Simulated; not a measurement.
**MgSi (singlet): correlated methods under varied settings at distance Si1–Mg2 = 2.532 Å**

Aim: run MgSi (singlet) at one geometry under a spread of methods and options, and see what each costs and gives.

Method: the settings change from run to run; program: unnamed code, Gaussian basis.

40 further runs of the same task are left out: 24 for a known fault of the program, 11 that didn't finish, 5 set aside as unsound or not needed.

## 1. What is computed

The geometry derives from a PBE0/def2-TZVP stationary point (not a proven minimum). One bond is set to the value named and the two fragments are kept rigid.

2 atoms, charge 0, spin multiplicity 1.

Atoms are counted from 1 here; the program's logs count them from 0.

Bond lengths: Si1–Mg2 2.532 Å.

## 2. MP2 on RHF/cc-pVDZ

Input file in.yaml:

```yaml
crystal:
  periodic: [false, false, false]
  atoms:
    - {symbol: Si, position_ang: [0.000000, 0.000000, 0.000000]}
    - {symbol: Mg, position_ang: [0.000000, 0.000000, 2.532400]}
basis:
  gaussian: {orbitals: cc-pVDZ}
magnetization: {spin_polarized: false}
correlation: {method: mp2, electrons: valence}
```

Started as:

```console
> dft run in.yaml --threads 1 --pin off --events-out ev --progress --plain --max-ram 2393MiB
```

Log:

```text
Functional definition: HF
  name "HF"
  cite "Fock, Z. Phys. 61, 126 (1930) doi:10.1007/BF01340294"
  parent pbe
  exchange = exact_x
  correlation = 0
349 factors; integrals over basis functions are off by at most 7.9e-4 eV
mean field evaluation 1: about -13290.1418 eV, gradient 4.3e0 eV
mean field evaluation 2: about -13290.1505 eV, gradient 4.3e0 eV
mean field evaluation 4: about -13290.2907 eV, gradient 5.1e-1 eV
mean field evaluation 8: about -13290.2946 eV, gradient 4.0e-2 eV
mean field evaluation 16: about -13284.9333 eV, gradient 2.9e0 eV
mean field evaluation 32: about -13290.2943 eV, gradient 1.3e-1 eV
mean field evaluation 64: about -13289.8640 eV, gradient 5.6e0 eV
mean field evaluation 96: about -13290.3001 eV, gradient 9.9e-3 eV
mean field -13290.29469997 eV, -488.4093217385 hartree, gradient 8.6e-7 eV, S^2 0.000000; 7 other end points of the search recorded, 0 dependent functions left out; unrestricted orbitals would lower it
unrestricted determinant -13291.76928077 eV, -488.4635115836 hartree, S^2 1.6933
6 core orbitals not correlated: weight in the atoms' cores, before any rotation towards them, 1.000 or more for the frozen orbitals, at most 0.000 for the correlated occupied ones
reference -13290.29469997 eV, -488.4093217385 hartree; 7, 7 occupied and 23, 23 virtual orbitals, 349 factors
second order -2.85968430 eV of doubles, -0.00000000 eV of singles
Total energy: -13293.15438427 eV, -488.5144131983 hartree
```

It took 0.54 s on 1 thread of Arm Neoverse V2, shared host.

## 3. MRCISD+Q(4,2)/cc-pVDZ

Input file in.yaml:

```yaml
crystal:
  periodic: [false, false, false]
  atoms:
    - {symbol: Si, position_ang: [0.000000, 0.000000, 0.000000]}
    - {symbol: Mg, position_ang: [0.000000, 0.000000, 2.532400]}
basis:
  gaussian: {orbitals: cc-pVDZ, fitting: {mean_field: def2-universal-jkfit}}
correlation: {method: fic_mrcisd_q, electrons: valence, active_space: {window: {electrons: 4, orbitals: 2}}}
```

Same command.

Log:

```text
Functional definition: HF
  name "HF"
  cite "Fock, Z. Phys. 61, 126 (1930) doi:10.1007/BF01340294"
  parent pbe
  exchange = exact_x
  correlation = 0
240 factors; integrals over basis functions are off by at most 2.8e-1 eV
mean field evaluation 1: about -13290.1546 eV, gradient 4.3e0 eV
mean field evaluation 2: about -13290.2783 eV, gradient 1.3e0 eV
mean field evaluation 4: about -13290.2939 eV, gradient 1.7e-1 eV
mean field evaluation 8: about -13281.5052 eV, gradient 7.9e0 eV
mean field evaluation 16: about -13290.2949 eV, gradient 2.7e-6 eV
mean field evaluation 32: about -13263.4361 eV, gradient 2.6e1 eV
mean field evaluation 64: about -13288.6561 eV, gradient 3.7e-6 eV
mean field -13290.29491449 eV, -488.4093296219 hartree, gradient 1.9e-6 eV, S^2 0.000000; 7 other end points of the search recorded, 0 dependent functions left out; unrestricted orbitals would lower it
reference -13290.29491449 eV, -488.4093296219 hartree; 13, 13 occupied and 23, 23 virtual orbitals, 240 factors
state -13290.29491449 eV, -488.4093296219 hartree
contracted CI cycle   1: correlation 0.00000000 eV, 0.0000000000 hartree, residual 1.05e1 eV
contracted CI cycle   2: correlation -3.14761807 eV, -0.1156728304 hartree, residual 2.28e0 eV
contracted CI cycle   3: correlation -3.33115394 eV, -0.1224176494 hartree, residual 1.05e0 eV
contracted CI cycle   4: correlation -3.36701575 eV, -0.1237355464 hartree, residual 4.75e-1 eV
contracted CI cycle   5: correlation -3.37633022 eV, -0.1240778468 hartree, residual 2.51e-1 eV
contracted CI cycle   6: correlation -3.37925259 eV, -0.1241852423 hartree, residual 1.52e-1 eV
contracted CI cycle   7: correlation -3.38054825 eV, -0.1242328567 hartree, residual 1.22e-1 eV
contracted CI cycle   8: correlation -3.38128204 eV, -0.1242598231 hartree, residual 7.89e-2 eV
contracted CI cycle   9: correlation -3.38149887 eV, -0.1242677912 hartree, residual 4.07e-2 eV
contracted CI cycle  10: correlation -3.38153995 eV, -0.1242693011 hartree, residual 1.87e-2 eV
contracted CI cycle  11: correlation -3.38154984 eV, -0.1242696646 hartree, residual 1.19e-2 eV
contracted CI cycle  12: correlation -3.38155331 eV, -0.1242697922 hartree, residual 7.00e-3 eV
contracted CI cycle  13: correlation -3.38155434 eV, -0.1242698301 hartree, residual 2.95e-3 eV
contracted CI cycle  14: correlation -3.38155452 eV, -0.1242698367 hartree, residual 1.09e-3 eV
state -13290.29491449 eV, -488.4093296219 hartree; corrected -13294.24135683 eV, -488.5543587032 hartree
WARN: 2 active orbitals are nearly empty or full. The corrections depend on them more than the energy does, and are more stable in an active space without them
Total energy: -13294.24135683 eV, -488.5543587032 hartree
```

It took 0.84 s on 1 thread of Arm Neoverse V2, shared host.

From the report: 1 determinant; active occupations 2.00, 2.00. The report marks this result as in doubt.

## 4. MRCISD+Q(relaxed)(4,4)/STO-3G

Input file in.yaml:

```yaml
crystal:
  periodic: [false, false, false]
  atoms:
    - {symbol: Si, position_ang: [0.000000, 0.000000, 0.000000]}
    - {symbol: Mg, position_ang: [0.000000, 0.000000, 2.532400]}
basis:
  gaussian: {orbitals: STO-3G}
correlation: {method: fic_mrcisd_q_relaxed, electrons: outside_noble_gas, active_space: {window: {electrons: 4, orbitals: 4}}}
```

Same command.

Log:

```text
Functional definition: HF
  name "HF"
  cite "Fock, Z. Phys. 61, 126 (1930) doi:10.1007/BF01340294"
  parent pbe
  exchange = exact_x
  correlation = 0
175 factors; integrals over basis functions are off by at most 1.4e-4 eV
mean field evaluation 1: about -13127.6794 eV, gradient 6.1e0 eV
mean field evaluation 2: about -13127.6869 eV, gradient 6.2e0 eV
mean field evaluation 4: about -13127.8559 eV, gradient 6.3e-2 eV
mean field evaluation 8: about -13127.8559 eV, gradient 6.5e-7 eV
mean field evaluation 16: about -13127.8559 eV, gradient 1.9e-6 eV
mean field -13127.85591316 eV, -482.4398064284 hartree, gradient 9.2e-7 eV, S^2 0.000000; 4 other end points of the search recorded, 0 dependent functions left out; unrestricted orbitals would lower it
reference -13127.85591316 eV, -482.4398064284 hartree; 13, 13 occupied and 5, 5 virtual orbitals, 175 factors
state -13129.18179589 eV, -482.4885317200 hartree
contracted CI cycle   1: correlation 0.00000000 eV, 0.0000000000 hartree, residual 4.09e0 eV
contracted CI cycle   2: correlation -0.64403814 eV, -0.0236679652 hartree, residual 1.45e0 eV
contracted CI cycle   3: correlation -0.74326640 eV, -0.0273145362 hartree, residual 5.80e-1 eV
contracted CI cycle   4: correlation -0.75370220 eV, -0.0276980451 hartree, residual 1.93e-1 eV
contracted CI cycle   5: correlation -0.75507526 eV, -0.0277485040 hartree, residual 8.58e-2 eV
contracted CI cycle   6: correlation -0.75534873 eV, -0.0277585539 hartree, residual 3.41e-2 eV
contracted CI cycle   7: correlation -0.75540213 eV, -0.0277605162 hartree, residual 1.64e-2 eV
contracted CI cycle   8: correlation -0.75541644 eV, -0.0277610421 hartree, residual 5.98e-3 eV
contracted CI cycle   9: correlation -0.75541797 eV, -0.0277610984 hartree, residual 2.03e-3 eV
contracted CI cycle  10: correlation -0.75541816 eV, -0.0277611052 hartree, residual 6.55e-4 eV
contracted CI cycle   1: correlation 0.00000000 eV, 0.0000000000 hartree, residual 4.09e0 eV
contracted CI cycle   2: correlation -0.64403814 eV, -0.0236679652 hartree, residual 1.45e0 eV
contracted CI cycle   3: correlation -0.74091152 eV, -0.0272279960 hartree, residual 5.88e-1 eV
contracted CI cycle   4: correlation -0.75290875 eV, -0.0276688864 hartree, residual 2.35e-1 eV
contracted CI cycle   5: correlation -0.75485000 eV, -0.0277402258 hartree, residual 1.05e-1 eV
contracted CI cycle   6: correlation -0.75532051 eV, -0.0277575167 hartree, residual 4.14e-2 eV
contracted CI cycle   7: correlation -0.75539670 eV, -0.0277603166 hartree, residual 2.10e-2 eV
contracted CI cycle   8: correlation -0.75541556 eV, -0.0277610098 hartree, residual 7.69e-3 eV
contracted CI cycle   9: correlation -0.75541771 eV, -0.0277610886 hartree, residual 3.19e-3 eV
contracted CI cycle  10: correlation -0.75541814 eV, -0.0277611046 hartree, residual 8.61e-4 eV
state -13129.18179589 eV, -482.4885317200 hartree; corrected -13129.96962802 eV, -482.5174840167 hartree
Total energy: -13129.96962802 eV, -482.5174840167 hartree
```

Wall time 0.45 s (1 thread of Arm Neoverse V2, shared host).

From the report: 10 determinants; active occupations 1.88, 1.00, 1.00, 0.12.

## 5. CISDT/cc-pVDZ

Input file in.yaml:

```yaml
crystal:
  periodic: [false, false, false]
  atoms:
    - {symbol: Si, position_ang: [0.000000, 0.000000, 0.000000]}
    - {symbol: Mg, position_ang: [0.000000, 0.000000, 2.532400]}
basis:
  gaussian: {orbitals: cc-pVDZ}
hamiltonian: {pseudopotentials: {relativity: none}}
correlation: {active_space: {ras: {orbitals: [3, 0, 23], electrons: 6, max_holes: 3, max_particles: 3}, fixed_orbitals: true}}
accuracy: high
output: {forces: true}
```

The command is unchanged.

Log:

```text
Functional definition: HF
  name "HF"
  cite "Fock, Z. Phys. 61, 126 (1930) doi:10.1007/BF01340294"
  parent pbe
  exchange = exact_x
  correlation = 0
697 factors; integrals over basis functions are off by at most 3.3e-9 eV
mean field evaluation 1: about -13290.1412 eV, gradient 4.3e0 eV
mean field evaluation 2: about -13290.1504 eV, gradient 4.3e0 eV
mean field evaluation 4: about -13290.2912 eV, gradient 5.1e-1 eV
mean field evaluation 8: about -13290.2947 eV, gradient 4.6e-3 eV
mean field evaluation 16: about -13290.2947 eV, gradient 1.7e-8 eV
mean field evaluation 32: about -13290.2947 eV, gradient 8.1e-9 eV
mean field evaluation 64: about -13290.2947 eV, gradient 2.8e-7 eV
mean field evaluation 96: about -13289.5667 eV, gradient 5.3e0 eV
mean field evaluation 128: about -13290.1412 eV, gradient 4.3e0 eV
mean field -13290.29471341 eV, -488.4093222326 hartree, gradient 1.7e-8 eV, S^2 0.000000; 6 other end points of the search recorded, 0 dependent functions left out
reference -13290.29471341 eV, -488.4093222326 hartree; 13, 13 occupied and 23, 23 virtual orbitals, 697 factors
state -13293.97234506 eV, -488.5444727030 hartree
the calculation of the forces begins
Total energy: -13293.97234506 eV, -488.5444727030 hartree
Atom 0 at     0.000000     0.000000     0.000000 Å, force     0.000000     0.000000    -0.214500 eV/Å
Atom 1 at     0.000000     0.000000     2.532400 Å, force    -0.000000    -0.000000     0.214500 eV/Å
Dipole moment:     0.000000    -0.000000     0.620560 e Å
```

Wall time 1.8 s (1 thread of Arm Neoverse V2, shared host).

From the report: 28,284 determinants.

## 6. NEVPT4(SD)(2,7)/cc-pVDZ

Input file in.yaml:

```yaml
crystal:
  periodic: [false, false, false]
  atoms:
    - {symbol: Si, position_ang: [0.000000, 0.000000, 0.000000]}
    - {symbol: Mg, position_ang: [0.000000, 0.000000, 2.532400]}
basis:
  gaussian: {orbitals: cc-pVDZ}
correlation: {method: fic_nevpt4_sd, electrons: outside_noble_gas, active_space: {window: {electrons: 2, orbitals: 7}, states: [{multiplicity: 1, weights: [0.5, 1, 1]}, {multiplicity: 3, weights: [1]}], root: 0}}
```

The command is unchanged.

Log:

```text
Functional definition: HF
  name "HF"
  cite "Fock, Z. Phys. 61, 126 (1930) doi:10.1007/BF01340294"
  parent pbe
  exchange = exact_x
  correlation = 0
655 factors; integrals over basis functions are off by at most 9.8e-8 eV
mean field evaluation 1: about -13290.1417 eV, gradient 4.3e0 eV
mean field evaluation 2: about -13290.1505 eV, gradient 4.3e0 eV
mean field evaluation 4: about -13290.2908 eV, gradient 5.1e-1 eV
mean field evaluation 8: about -13290.2946 eV, gradient 4.0e-2 eV
mean field evaluation 16: about -13284.9342 eV, gradient 2.9e0 eV
mean field evaluation 32: about -13290.2943 eV, gradient 1.3e-1 eV
mean field evaluation 64: about -13289.8641 eV, gradient 5.6e0 eV
mean field evaluation 96: about -13290.3004 eV, gradient 9.9e-3 eV
mean field -13290.29471339 eV, -488.4093222319 hartree, gradient 1.0e-6 eV, S^2 0.000000; 7 other end points of the search recorded, 0 dependent functions left out; unrestricted orbitals would lower it
reference -13290.29471339 eV, -488.4093222319 hartree; 13, 13 occupied and 23, 23 virtual orbitals, 655 factors
state -13290.88263689 eV, -488.4309280217 hartree
state -13290.88055083 eV, -488.4308513607 hartree
state -13290.46364579 eV, -488.4155303828 hartree
state -13290.88263689 eV, -488.4309280217 hartree; corrected -13294.09412459 eV, -488.5489480179 hartree
state -13290.88055083 eV, -488.4308513607 hartree; corrected -13294.09598242 eV, -488.5490162921 hartree
state -13290.46364579 eV, -488.4155303828 hartree; corrected -13293.76388513 eV, -488.5368119415 hartree
state -13291.72250512 eV, -488.4617926102 hartree
state -13291.72250512 eV, -488.4617926102 hartree; corrected -13294.89973700 eV, -488.5785537280 hartree
Total energy: -13294.09412459 eV, -488.5489480179 hartree
```

Wall time 9 s (1 thread of Arm Neoverse V2, shared host).

From the report: 49 determinants; active occupations (of the averaged states) 0.99, 0.77, 0.22, 0.01, 0.01, 0.00, 0.00.

## 7. MP2 on RHF/cc-pVDZ

Input file in.yaml:

```yaml
crystal:
  periodic: [false, false, false]
  atoms:
    - {symbol: Si, position_ang: [0.000000, 0.000000, 0.000000]}
    - {symbol: Mg, position_ang: [0.000000, 0.000000, 2.532400]}
basis:
  gaussian: {orbitals: cc-pVDZ}
magnetization: {spin_polarized: false}
correlation: {method: mp2, electrons: outside_noble_gas}
output: {forces: true}
```

Launched as before.

Log:

```text
Functional definition: HF
  name "HF"
  cite "Fock, Z. Phys. 61, 126 (1930) doi:10.1007/BF01340294"
  parent pbe
  exchange = exact_x
  correlation = 0
349 factors; integrals over basis functions are off by at most 7.9e-4 eV
mean field evaluation 1: about -13290.1418 eV, gradient 4.3e0 eV
mean field evaluation 2: about -13290.1505 eV, gradient 4.3e0 eV
mean field evaluation 4: about -13290.2907 eV, gradient 5.1e-1 eV
mean field evaluation 8: about -13290.2946 eV, gradient 4.0e-2 eV
mean field evaluation 16: about -13284.9333 eV, gradient 2.9e0 eV
mean field evaluation 32: about -13290.2943 eV, gradient 1.3e-1 eV
mean field evaluation 64: about -13289.8640 eV, gradient 5.6e0 eV
mean field evaluation 96: about -13290.3001 eV, gradient 9.9e-3 eV
mean field -13290.29469997 eV, -488.4093217385 hartree, gradient 8.6e-7 eV, S^2 0.000000; 7 other end points of the search recorded, 0 dependent functions left out; unrestricted orbitals would lower it
unrestricted determinant -13291.76928077 eV, -488.4635115836 hartree, S^2 1.6933
10 core orbitals not correlated: weight in the atoms' cores, before any rotation towards them, 1.000 or more for the frozen orbitals, at most 0.000 for the correlated occupied ones
reference -13290.29469997 eV, -488.4093217385 hartree; 3, 3 occupied and 23, 23 virtual orbitals, 349 factors
second order -2.74579442 eV of doubles, -0.00000000 eV of singles
the calculation of the forces begins
Total energy: -13293.04049438 eV, -488.5102278222 hartree
Atom 0 at     0.000000     0.000000     0.000000 Å, force    -0.000000     0.000000     0.026851 eV/Å
Atom 1 at     0.000000     0.000000     2.532400 Å, force    -0.000000     0.000000    -0.026851 eV/Å
Dipole moment:     0.000000    -0.000000     0.705313 e Å
```

It took 0.63 s on 1 thread of Arm Neoverse V2, shared host.

## 8. MP2 on UHF/cc-pVDZ

Input file in.yaml:

```yaml
crystal:
  periodic: [false, false, false]
  atoms:
    - {symbol: Si, position_ang: [0.000000, 0.000000, 0.000000]}
    - {symbol: Mg, position_ang: [0.000000, 0.000000, 2.532400]}
basis:
  gaussian: {orbitals: cc-pVDZ, fitting: {mean_field: def2-universal-jkfit}}
magnetization: {spin_polarized: true, initial_magnetization: 0}
correlation: {method: mp2, electrons: outside_noble_gas}
```

Launched as before.

Log:

```text
Functional definition: HF
  name "HF"
  cite "Fock, Z. Phys. 61, 126 (1930) doi:10.1007/BF01340294"
  parent pbe
  exchange = exact_x
  correlation = 0
240 factors; integrals over basis functions are off by at most 2.8e-1 eV
mean field evaluation 1: about -13290.1546 eV, gradient 3.0e0 eV
mean field evaluation 2: about -13290.2783 eV, gradient 9.0e-1 eV
mean field evaluation 4: about -13290.2939 eV, gradient 1.2e-1 eV
mean field evaluation 8: about -13290.4794 eV, gradient 1.2e0 eV
mean field evaluation 16: about -13291.6010 eV, gradient 9.7e-1 eV
mean field evaluation 32: about -13291.7661 eV, gradient 1.2e-1 eV
mean field evaluation 64: about -13289.2227 eV, gradient 5.7e0 eV
mean field evaluation 96: about -13291.4099 eV, gradient 6.6e-1 eV
mean field evaluation 128: about -13289.4740 eV, gradient 4.0e0 eV
mean field evaluation 160: about -13291.7524 eV, gradient 4.1e-1 eV
mean field -13291.76865872 eV, -488.4634887237 hartree, gradient 2.5e-6 eV, S^2 1.693141; 19 other end points of the search recorded, 0 dependent functions left out
10 core orbitals not correlated: weight in the atoms' cores, before any rotation towards them, 1.000 or more for the frozen orbitals, at most 0.000 for the correlated occupied ones
reference -13291.76865872 eV, -488.4634887237 hartree; 3, 3 occupied and 23, 23 virtual orbitals, 240 factors
second order -1.67680599 eV of doubles, -0.00000000 eV of singles
Total energy: -13293.44546471 eV, -488.5251102073 hartree
```

It took 1.3 s on 1 thread of Arm Neoverse V2, shared host.

From the report: ⟨S²⟩ of the determinant 1.693 (pure singlet: 0.00). The determinant is far from a pure spin state, so its energy mixes those of several spin states (harmless only where they are near-degenerate, as at dissociation).

## 9. HF/cc-pVDZ

Input file in.yaml:

```yaml
crystal:
  periodic: [false, false, false]
  atoms:
    - {symbol: Si, position_ang: [0.000000, 0.000000, 0.000000]}
    - {symbol: Mg, position_ang: [0.000000, 0.000000, 2.532400]}
basis:
  gaussian: {orbitals: cc-pVDZ}
magnetization: {spin_polarized: false}
hamiltonian: {xc: hf}
output: {forces: true, orbitals: {seedname: orbitals}}
```

Launched as before.

Log:

```text
Functional definition: HF
  name "HF"
  cite "Fock, Z. Phys. 61, 126 (1930) doi:10.1007/BF01340294"
  parent pbe
  exchange = exact_x
  correlation = 0
349 factors; integrals over basis functions are off by at most 7.9e-4 eV
mean field evaluation 1: about -13290.1418 eV, gradient 4.3e0 eV
mean field evaluation 2: about -13290.1505 eV, gradient 4.3e0 eV
mean field evaluation 4: about -13290.2907 eV, gradient 5.1e-1 eV
mean field evaluation 8: about -13290.2946 eV, gradient 4.0e-2 eV
mean field evaluation 16: about -13289.9765 eV, gradient 1.3e0 eV
mean field evaluation 32: about -13280.1258 eV, gradient 2.6e1 eV
mean field evaluation 64: about -13288.6602 eV, gradient 2.7e-1 eV
mean field -13290.29469997 eV, -488.4093217385 hartree, gradient 2.0e-5 eV, S^2 0.000000; 0 other end points of the search recorded, 0 dependent functions left out
the calculation of the forces begins
reference -13290.29469997 eV, -488.4093217385 hartree; 13, 13 occupied and 23, 23 virtual orbitals, 349 factors
Total energy: -13290.29469997 eV, -488.4093217385 hartree
Atom 0 at     0.000000     0.000000     0.000000 Å, force    -0.000000     0.000000    -0.459529 eV/Å
Atom 1 at     0.000000     0.000000     2.532400 Å, force    -0.000000     0.000000     0.459529 eV/Å
Dipole moment:     0.000000    -0.000000     0.767424 e Å
```

Wall time 0.33 s (1 thread of Arm Neoverse V2, shared host).

[end of part 1 of 2]
